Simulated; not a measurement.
System: chalcopyrite CdGeAs2. Method: rVV10 (plane waves, PAW).

Settings: plane-wave cutoff 520 eV, 8×8×8 k mesh, Fermi–Dirac smearing 0.01 eV, scalar-relativistic PAW data made under PBE.

Response to compression and expansion:

Shape and atoms are relaxed at each volume.

| V (Å³/atom) | P (GPa) | direct gap at Γ (eV) | smallest gap on the k mesh (eV) | c (Å) |
|---|---|---|---|---|
| 25.647 | 2.31 | 0.227 | 0.131 | 11.373 |
| 26.182 | 1.09 | 0.216 | 0.125 | 11.465 |
| 26.716 | 0.00 | 0.207 | 0.120 | 11.554 |
| 27.250 | -0.97 | 0.198 | 0.115 | 11.641 |
| 27.785 | -1.84 | 0.191 | 0.110 | 11.725 |

The fundamental gap (0.09 eV at the equilibrium volume, with added k points) lies elsewhere than Γ–Γ. This, and how little the gap at Γ changes with volume, point to an inverted band order at Γ: the s-like conduction state has fallen below the top of the p-like valence states, as semilocal functionals can cause in narrow-gap semiconductors. The gap at Γ is then a splitting between p-like states, not the s–p gap that is measured, and its trend with pressure doesn't carry over to the real crystal.

Measured, for comparison: band gap 0.57 eV (temperature not stated, not corrected to a static lattice, direct; as tabulated in Rashkeev et al. (1999), arXiv:cond-mat/9809378).

Spin–orbit coupling is not included; it can close the smallest gap of 0.09 eV.
